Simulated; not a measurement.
# Si2H4 (triplet): correlated methods under varied settings at distance Si1–H5 along a hydrogen transfer = 1.485 Å

Aim: run Si2H4 (triplet) at one geometry under a spread of methods and options, and see what each costs and gives.

Program: an electronic-structure code, Gaussian basis. Level of theory: the settings change from run to run. These are calculated values, not measurements.

10 further runs of the same task are left out: 10 that didn't finish.

## (1) The geometry

The geometry derives from fragments relaxed apart (PBE0/def2-TZVP) and kept rigid, so it is no stationary point. A hydrogen atom is moved between rigid fragments.

6 atoms, charge 0, spin multiplicity 3.

Atoms are counted from 1 here; the program's logs count them from 0.

Bond lengths: Si1–H2 1.485 Å, Si1–H3 1.485 Å, Si1–H4 1.485 Å, Si1–H5 1.485 Å. Angles: H2–Si1–H3 109.5°, H2–Si1–H4 109.5°, H2–Si1–H5 109.5°, H3–Si1–H4 109.5°, H3–Si1–H5 109.5°, H4–Si1–H5 109.5°.

As a file:

```xyz
6
charge 0, multiplicity 3
Si   -1.76016    0.00000    0.00000
H    -2.25503    1.39971    0.00000
H    -2.25503   -0.69985    1.21218
H    -2.25503   -0.69985   -1.21218
H    -0.27555    0.00000    0.00000
Si    2.01284    0.00000    0.00000
```

## (2) HF/cc-pVDZ

in.yaml

```yaml
crystal:
  periodic: [false, false, false]
  atoms:
    - {symbol: Si, position_ang: [-1.760162, 0.000000, 0.000000]}
    - {symbol: H, position_ang: [-2.255034, 1.399708, 0.000000]}
    - {symbol: H, position_ang: [-2.255033, -0.699854, 1.212183]}
    - {symbol: H, position_ang: [-2.255034, -0.699854, -1.212182]}
    - {symbol: H, position_ang: [-0.275547, 0.000000, 0.000000]}
    - {symbol: Si, position_ang: [2.012838, 0.000000, 0.000000]}
basis:
  gaussian: {orbitals: cc-pVDZ}
magnetization: {spin_polarized: true, initial_magnetization: 2}
hamiltonian: {xc: hf}
accuracy: high
output: {orbitals: {seedname: orbitals}}
```

Command:

```bash
> dft run in.yaml --threads 1 --pin off --events-out ev --progress --plain --max-ram 2393MiB
```

The program printed:

```text
Functional definition: HF
  name "HF"
  cite "Fock, Z. Phys. 61, 126 (1930) doi:10.1007/BF01340294"
  parent pbe
  exchange = exact_x
  correlation = 0
1246 factors; integrals over basis functions are off by at most 3.7e-9 eV
mean field evaluation 1: about -15784.1014 eV, gradient 8.4e0 eV
mean field evaluation 2: about -15784.1103 eV, gradient 8.4e0 eV
mean field evaluation 4: about -15785.1082 eV, gradient 4.7e-1 eV
mean field evaluation 8: about -15785.1149 eV, gradient 6.6e-3 eV
mean field evaluation 16: about -15783.3578 eV, gradient 9.6e0 eV
mean field evaluation 32: about -15784.9234 eV, gradient 5.4e-1 eV
mean field evaluation 64: about -15784.9893 eV, gradient 2.6e0 eV
mean field -15785.11489765 eV, -580.0922729535 hartree, gradient 1.9e-8 eV, S^2 2.016785; 3 other end points of the search recorded, 0 dependent functions left out
reference -15785.11489765 eV, -580.0922729535 hartree; 17, 15 occupied and 39, 41 virtual orbitals, 1246 factors
Total energy: -15785.11489765 eV, -580.0922729535 hartree
```

It took 2.1 s on 1 thread of Arm Neoverse V2, shared host.

From the report: ⟨S²⟩ of the determinant 2.017 (pure triplet: 2.00).

## (3) MP2 on ROHF/def2-mTZVP

Changes to in.yaml since step 2:

```diff
@@ -10,6 +10,7 @@
 basis:
-  gaussian: {orbitals: cc-pVDZ}
-magnetization: {spin_polarized: true, initial_magnetization: 2}
-hamiltonian: {xc: hf}
+  gaussian: {orbitals: def2-mTZVP}
+magnetization: {spin_polarized: false, initial_magnetization: 2}
+correlation: {method: mp2, electrons: outside_noble_gas}
 accuracy: high
-output: {orbitals: {seedname: orbitals}}
+scf: {lower_state_search: off}
+output: {forces: true}
```

Same command.

The program printed, shortened:

```text
Functional definition: HF
  name "HF"
  cite "Fock, Z. Phys. 61, 126 (1930) doi:10.1007/BF01340294"
  parent pbe
[...]
1032 factors; integrals over basis functions are off by at most 7.4e-9 eV
[...]
mean field -15784.99825138 eV, -580.0879862820 hartree, gradient 1.6e-8 eV, S^2 2.000000; 0 other end points of the search recorded, 0 dependent functions left out
10 core orbitals not correlated: weight in the atoms' cores, before any rotation towards them, 1.000 or more for the frozen orbitals, at most 0.000 for the correlated occupied ones
reference -15784.99825138 eV, -580.0879862820 hartree; 7, 5 occupied and 39, 41 virtual orbitals, 1032 factors
second order -3.42619598 eV of doubles, -0.05491244 eV of singles
[...]
Total energy: -15788.47935980 eV, -580.2159146571 hartree
Atom 0 at    -1.760162     0.000000     0.000000 Å, force    -0.474718     0.000004     0.000000 eV/Å
Atom 1 at    -2.255034     1.399708     0.000000 Å, force     0.138332    -0.121340    -0.000000 eV/Å
Atom 2 at    -2.255033    -0.699854     1.212183 Å, force     0.138329     0.060668    -0.105079 eV/Å
Atom 3 at    -2.255034    -0.699854    -1.212182 Å, force     0.138329     0.060668     0.105079 eV/Å
Atom 4 at    -0.275547     0.000000     0.000000 Å, force     0.077863     0.000001    -0.000000 eV/Å
Atom 5 at     2.012838     0.000000     0.000000 Å, force    -0.018135     0.000000     0.000000 eV/Å
Dipole moment:    -0.245952    -0.000000     0.000000 e Å
Checks for a lower state left out: starts, cluster_reference, orbital_swaps, neighbouring_geometries, increment
```

Run time: 1.9 s. Hardware: 1 thread of Arm Neoverse V2, shared host.

## (4) CCSDT/6-31G*

Changes to in.yaml since step 3:

```diff
@@ -10,7 +10,6 @@
 basis:
-  gaussian: {orbitals: def2-mTZVP}
-magnetization: {spin_polarized: false, initial_magnetization: 2}
-correlation: {method: mp2, electrons: outside_noble_gas}
-accuracy: high
+  gaussian: {orbitals: "6-31G*"}
+magnetization: {spin_polarized: true, initial_magnetization: 2}
+hamiltonian: {xc: {name: r2SCAN}}
+correlation: {method: ccsdt, electrons: outside_noble_gas, diis_vectors: 4}
 scf: {lower_state_search: off}
-output: {forces: true}
```

Same command.

The program printed, shortened:

```text
Functional definition: r2SCAN
  name "r2SCAN"
  cite "Furness, Kaplan, Ning, Perdew & Sun, J. Phys. Chem. Lett. 11, 8208 (2020) doi:10.1021/acs.jpclett.0c02405"
  cite "Furness, Kaplan, Ning, Perdew & Sun, J. Phys. Chem. Lett. 11, 9248 (2020) doi:10.1021/acs.jpclett.0c03077"
  parent r2scan
[...]
814 factors; integrals over basis functions are off by at most 1.7e-7 eV
[...]
mean field -15813.94915136 eV, -581.1519122328 hartree, gradient 6.9e-6 eV, S^2 2.006689; 0 other end points of the search recorded, 0 dependent functions left out
10 core orbitals not correlated: weight in the atoms' cores, before any rotation towards them, 1.000 or more for the frozen orbitals, at most 0.000 for the correlated occupied ones
reference -15783.82568882 eV, -580.0448954029 hartree; 7, 5 occupied and 29, 31 virtual orbitals, 814 factors
second order -3.60059325 eV of doubles, -0.18629146 eV of singles
cycle   1  -4.47226546 eV  change   -6.9e-1 eV  update   7.1e-2
[...]
cycle  17  -4.88619173 eV  change   -1.8e-7 eV  update   1.4e-6
Total energy: -15788.71188056 eV, -580.2244596371 hartree
Checks for a lower state left out: stability, starts, cluster_reference, orbital_swaps, neighbouring_geometries, increment
```

It took 11 s on 1 thread of Arm Neoverse V2, shared host.

From the report: ⟨S²⟩ of the determinant 2.007 (pure triplet: 2.00); correlation -4.8862 eV; T1 0.016; largest double amplitude 0.08. The orbitals are Kohn-Sham ones, so correlation energy and T1 don't compare with those on Hartree-Fock orbitals.

## (5) CISD/STO-3G

Changes to in.yaml since step 4:

```diff
@@ -10,6 +10,5 @@
 basis:
-  gaussian: {orbitals: "6-31G*"}
-magnetization: {spin_polarized: true, initial_magnetization: 2}
-hamiltonian: {xc: {name: r2SCAN}}
-correlation: {method: ccsdt, electrons: outside_noble_gas, diis_vectors: 4}
+  gaussian: {orbitals: STO-3G}
+magnetization: {spin_polarized: false, initial_magnetization: 2}
+correlation: {active_space: {ras: {orbitals: [5, 2, 5], electrons: 12, max_holes: 2, max_particles: 2}, fixed_orbitals: true}}
 scf: {lower_state_search: off}
```

Launched as before.

The program printed:

```text
Functional definition: HF
  name "HF"
  cite "Fock, Z. Phys. 61, 126 (1930) doi:10.1007/BF01340294"
  parent pbe
  exchange = exact_x
  correlation = 0
these checks for a lower state are left out or cut short: stability, starts, cluster_reference, orbital_swaps, neighbouring_geometries, increment
234 factors; integrals over basis functions are off by at most 3.2e-5 eV
mean field evaluation 1: about -15601.9827 eV, gradient 7.8e0 eV
mean field evaluation 2: about -15601.9964 eV, gradient 7.7e0 eV
mean field evaluation 4: about -15602.3100 eV, gradient 3.0e-1 eV
mean field evaluation 8: about -15602.3106 eV, gradient 1.6e-5 eV
mean field -15602.31064838 eV, -573.3743407018 hartree, gradient 1.7e-6 eV, S^2 2.000000; 0 other end points of the search recorded, 0 dependent functions left out
reference -15602.31064838 eV, -573.3743407018 hartree; 17, 15 occupied and 5, 7 virtual orbitals, 234 factors
state -15604.49904342 eV, -573.4547627362 hartree
Total energy: -15604.49904342 eV, -573.4547627362 hartree
Checks for a lower state left out: stability, starts, cluster_reference, orbital_swaps, neighbouring_geometries, increment
```

It took 0.33 s on 1 thread of Arm Neoverse V2, shared host.

From the report: 3,058 determinants.

## (6) BCCD(T) on ROHF/STO-3G

Changes to in.yaml since step 5:

```diff
@@ -12,3 +12,3 @@
 magnetization: {spin_polarized: false, initial_magnetization: 2}
-correlation: {active_space: {ras: {orbitals: [5, 2, 5], electrons: 12, max_holes: 2, max_particles: 2}, fixed_orbitals: true}}
-scf: {lower_state_search: off}
+correlation: {method: bccd_t, electrons: outside_noble_gas, diis_vectors: 4}
+scf: {lower_state_search: full}
```

The command is unchanged.

The program printed, shortened:

```text
Functional definition: HF
  name "HF"
  cite "Fock, Z. Phys. 61, 126 (1930) doi:10.1007/BF01340294"
  parent pbe
[...]
234 factors; integrals over basis functions are off by at most 3.2e-5 eV
[...]
mean field -15602.31064838 eV, -573.3743407018 hartree, gradient 1.7e-6 eV, S^2 2.000000; 12 other end points of the search recorded, 0 dependent functions left out
[...]
determinant -15602.31064838 eV, -573.3743407018 hartree, with singles and doubles -15604.60686316 eV, -573.4587250385 hartree
determinant -15602.10241371 eV, -573.3666882188 hartree, with singles and doubles -15604.41700398 eV, -573.4517478426 hartree
determinant -15602.31064838 eV, -573.3743407018 hartree, with singles and doubles -15604.60683310 eV, -573.4587239341 hartree
determinant -15602.10241371 eV, -573.3666882188 hartree, with singles and doubles -15604.41699136 eV, -573.4517473787 hartree
10 core orbitals not correlated: weight in the atoms' cores, before any rotation towards them, 1.000 or more for the frozen orbitals, at most 0.000 for the correlated occupied ones
reference -15602.31064838 eV, -573.3743407018 hartree; 7, 5 occupied and 5, 7 virtual orbitals, 234 factors
second order -1.49228288 eV of doubles, -0.00627919 eV of singles
cycle   1  -2.29637825 eV  change   -1.9e-4 eV  update   1.8e-3
[...]
cycle   6  -2.29568526 eV  change   -7.0e-6 eV  update   8.0e-6
perturbative correction -0.01188151 eV, -0.0004366375 hartree
Total energy: -15604.61821515 eV, -573.4591422167 hartree
```

Wall time 0.69 s (1 thread of Arm Neoverse V2, shared host).

From the report: correlation -2.3076 eV; largest double amplitude 0.10.

## (7) CCSD(T) on UHF/6-31G*

Changes to in.yaml since step 6:

```diff
@@ -10,5 +10,5 @@
 basis:
-  gaussian: {orbitals: STO-3G}
-magnetization: {spin_polarized: false, initial_magnetization: 2}
-correlation: {method: bccd_t, electrons: outside_noble_gas, diis_vectors: 4}
-scf: {lower_state_search: full}
+  gaussian: {orbitals: "6-31G*"}
+magnetization: {spin_polarized: true, initial_magnetization: 2}
+correlation: {method: ccsd_t, electrons: outside_noble_gas, diis_vectors: 2}
+output: {forces: true}
```

The command is unchanged.

The program printed, shortened:

```text
Functional definition: HF
  name "HF"
  cite "Fock, Z. Phys. 61, 126 (1930) doi:10.1007/BF01340294"
  parent pbe
[...]
458 factors; integrals over basis functions are off by at most 7.8e-4 eV
[...]
mean field -15784.16130671 eV, -580.0572291329 hartree, gradient 2.1e-6 eV, S^2 2.011579; 9 other end points of the search recorded, 0 dependent functions left out
determinant -15784.16130671 eV, -580.0572291329 hartree, with singles and doubles -15788.67221274 eV, -580.2230018719 hartree
determinant -15783.61959385 eV, -580.0373215526 hartree, with singles and doubles -15788.20457074 eV, -580.2058163453 hartree
determinant -15784.16130671 eV, -580.0572291329 hartree, with singles and doubles -15788.67217740 eV, -580.2230005732 hartree
determinant -15783.61959385 eV, -580.0373215526 hartree, with singles and doubles -15788.20437010 eV, -580.2058089720 hartree
[...]
second order -3.40028375 eV of doubles, -0.00000000 eV of singles
cycle   1  -4.51087081 eV  change   -1.2e-7 eV  update   2.5e-6
[...]
cycle   4  -4.51086985 eV  change    1.1e-7 eV  update   2.5e-7
perturbative correction -0.08701123 eV, -0.0031976036 hartree
[...]
Total energy: -15788.75918779 eV, -580.2261981461 hartree
Atom 0 at    -1.760162     0.000000     0.000000 Å, force    -0.423864     0.000005     0.000000 eV/Å
Atom 1 at    -2.255034     1.399708     0.000000 Å, force     0.053093     0.104371    -0.000000 eV/Å
Atom 2 at    -2.255033    -0.699854     1.212183 Å, force     0.053091    -0.052188     0.090393 eV/Å
Atom 3 at    -2.255034    -0.699854    -1.212182 Å, force     0.053091    -0.052188    -0.090393 eV/Å
Atom 4 at    -0.275547     0.000000     0.000000 Å, force     0.248404     0.000001    -0.000000 eV/Å
Atom 5 at     2.012838     0.000000     0.000000 Å, force     0.016185     0.000000    -0.000000 eV/Å
Dipole moment:    -0.243644    -0.000000     0.000000 e Å
```

Run time: 4.9 s. Hardware: 1 thread of Arm Neoverse V2, shared host.

From the report: ⟨S²⟩ of the determinant 2.012 (pure triplet: 2.00); correlation -4.5979 eV; T1 0.014; largest double amplitude 0.07.

## (8) CCSD(T) on UHF/def2-mTZVP

Changes to in.yaml since step 7:

```diff
@@ -10,5 +10,6 @@
 basis:
-  gaussian: {orbitals: "6-31G*"}
+  gaussian: {orbitals: def2-mTZVP}
 magnetization: {spin_polarized: true, initial_magnetization: 2}
-correlation: {method: ccsd_t, electrons: outside_noble_gas, diis_vectors: 2}
+correlation: {method: ccsd_t, electrons: outside_noble_gas}
+accuracy: high
 output: {forces: true}
```

Launched as before.

The program printed, shortened:

```text
Functional definition: HF
  name "HF"
  cite "Fock, Z. Phys. 61, 126 (1930) doi:10.1007/BF01340294"
  parent pbe
[...]
1032 factors; integrals over basis functions are off by at most 7.4e-9 eV
[...]
mean field -15785.08890962 eV, -580.0913179111 hartree, gradient 4.5e-8 eV, S^2 2.012097; 7 other end points of the search recorded, 0 dependent functions left out
determinant -15785.08890962 eV, -580.0913179111 hartree, with singles and doubles -15789.54991303 eV, -580.2552567626 hartree
determinant -15784.53888883 eV, -580.0711050199 hartree, with singles and doubles -15789.08607505 eV, -580.2382110310 hartree
determinant -15785.08890962 eV, -580.0913179111 hartree, with singles and doubles -15789.55583523 eV, -580.2554743993 hartree
determinant -15784.53888883 eV, -580.0711050199 hartree, with singles and doubles -15789.09180436 eV, -580.2384215794 hartree
[...]
second order -3.39818004 eV of doubles, -0.00000000 eV of singles
cycle   1  -4.46692670 eV  change   -1.1e-6 eV  update   1.5e-6
[...]
cycle  18  -4.46692723 eV  change   1.4e-10 eV  update  8.3e-10
perturbative correction -0.09310403 eV, -0.0034215099 hartree
[...]
Total energy: -15789.64894088 eV, -580.2588959688 hartree
Atom 0 at    -1.760162     0.000000     0.000000 Å, force    -0.412174     0.000004     0.000000 eV/Å
Atom 1 at    -2.255034     1.399708     0.000000 Å, force     0.076840     0.032061    -0.000000 eV/Å
Atom 2 at    -2.255033    -0.699854     1.212183 Å, force     0.076838    -0.016033     0.027771 eV/Å
Atom 3 at    -2.255034    -0.699854    -1.212182 Å, force     0.076838    -0.016033    -0.027771 eV/Å
Atom 4 at    -0.275547     0.000000     0.000000 Å, force     0.188172     0.000001    -0.000000 eV/Å
Atom 5 at     2.012838     0.000000     0.000000 Å, force    -0.006513     0.000000     0.000000 eV/Å
Dipole moment:    -0.240188    -0.000000     0.000000 e Å
```

Wall time 20 s (1 thread of Arm Neoverse V2, shared host); peak memory 0.32 GiB.

From the report: ⟨S²⟩ of the determinant 2.012 (pure triplet: 2.00); correlation -4.5600 eV; T1 0.014; largest double amplitude 0.07.

## (9) CCSDT on UHF/6-31G*

Changes to in.yaml since step 8:

```diff
@@ -10,6 +10,5 @@
 basis:
-  gaussian: {orbitals: def2-mTZVP}
+  gaussian: {orbitals: "6-31G*"}
 magnetization: {spin_polarized: true, initial_magnetization: 2}
-correlation: {method: ccsd_t, electrons: outside_noble_gas}
-accuracy: high
+correlation: {method: ccsdt, electrons: outside_noble_gas}
 output: {forces: true}
```

The command is unchanged.

The program printed, shortened:

```text
Functional definition: HF
  name "HF"
  cite "Fock, Z. Phys. 61, 126 (1930) doi:10.1007/BF01340294"
  parent pbe
[...]
814 factors; integrals over basis functions are off by at most 1.7e-7 eV
[...]
mean field -15784.16133536 eV, -580.0572301857 hartree, gradient 2.9e-6 eV, S^2 2.011580; 9 other end points of the search recorded, 0 dependent functions left out
determinant -15784.16133536 eV, -580.0572301857 hartree, with singles and doubles -15788.67223604 eV, -580.2230027282 hartree
determinant -15783.61962182 eV, -580.0373225804 hartree, with singles and doubles -15788.20459436 eV, -580.2058172132 hartree
determinant -15784.16133536 eV, -580.0572301857 hartree, with singles and doubles -15788.67220074 eV, -580.2230014306 hartree
determinant -15783.61962182 eV, -580.0373225804 hartree, with singles and doubles -15788.20439368 eV, -580.2058098386 hartree
[...]
reference -15784.16133536 eV, -580.0572301857 hartree; 7, 5 occupied and 29, 31 virtual orbitals, 814 factors
second order -3.40032835 eV of doubles, -0.00000000 eV of singles
cycle   1  -4.16454899 eV  change   -7.6e-1 eV  update   7.7e-2
[...]
cycle  18  -4.62369802 eV  change    5.2e-8 eV  update   1.6e-7
[...]
Total energy: -15788.78503338 eV, -580.2271479538 hartree
Atom 0 at    -1.760162     0.000000     0.000000 Å, force    -0.423376     0.000005     0.000000 eV/Å
Atom 1 at    -2.255034     1.399708     0.000000 Å, force     0.050905     0.110476    -0.000000 eV/Å
Atom 2 at    -2.255033    -0.699854     1.212183 Å, force     0.050903    -0.055241     0.095680 eV/Å
Atom 3 at    -2.255034    -0.699854    -1.212182 Å, force     0.050903    -0.055241    -0.095680 eV/Å
Atom 4 at    -0.275547     0.000000     0.000000 Å, force     0.258493     0.000001    -0.000000 eV/Å
Atom 5 at     2.012838     0.000000     0.000000 Å, force     0.012172     0.000000    -0.000000 eV/Å
Dipole moment:    -0.244113    -0.000000     0.000000 e Å
```

Wall time 1.8 min (1 thread of Arm Neoverse V2, shared host); peak memory 1.3 GiB.

From the report: ⟨S²⟩ of the determinant 2.012 (pure triplet: 2.00); correlation -4.6237 eV; T1 0.014; largest double amplitude 0.08.

## (10) All runs side by side

Where basis and cores are those of an earlier UCCSDT(Q)/cc-pVDZ run (-15791.0872 eV), and the state is the same kind, the miss against it is given.

```csv
level,correlated,functions,energy (eV),from UCCSDT(Q) (meV),time
HF/cc-pVDZ,,56,-15785.1149,5972.3,2.1 s
MP2 on ROHF/def2-mTZVP,outside noble gas,56,-15788.4794,,1.9 s
CCSDT/6-31G* (on r2SCAN orbitals),outside noble gas,46,-15788.7119,,11 s
CISD/STO-3G,valence,22,-15604.4990,,0.33 s
BCCD(T) on ROHF/STO-3G,outside noble gas,22,-15604.6182,,0.69 s
CCSD(T) on UHF/6-31G*,outside noble gas,46,-15788.7592,,4.9 s
CCSD(T) on UHF/def2-mTZVP,outside noble gas,56,-15789.6489,,20 s
CCSDT on UHF/6-31G*,outside noble gas,46,-15788.7850,,1.8 min
```

## (11) Summary of results

| quantity | value |
| --- | --- |
| runs | 8 |
| quickest | CISD/STO-3G, 0.33 s |
| slowest | CCSDT on UHF/6-31G*, 1.8 min |

**Reading.** Total energies in different bases, with other cores or another treatment of relativity can't be set against each other. CCSDT on UHF/6-31G* took 321 times as long as CISD/STO-3G; the jobs differ in more than the method. Hartree-Fock, CASSCF and CASCI lack dynamic correlation by design.
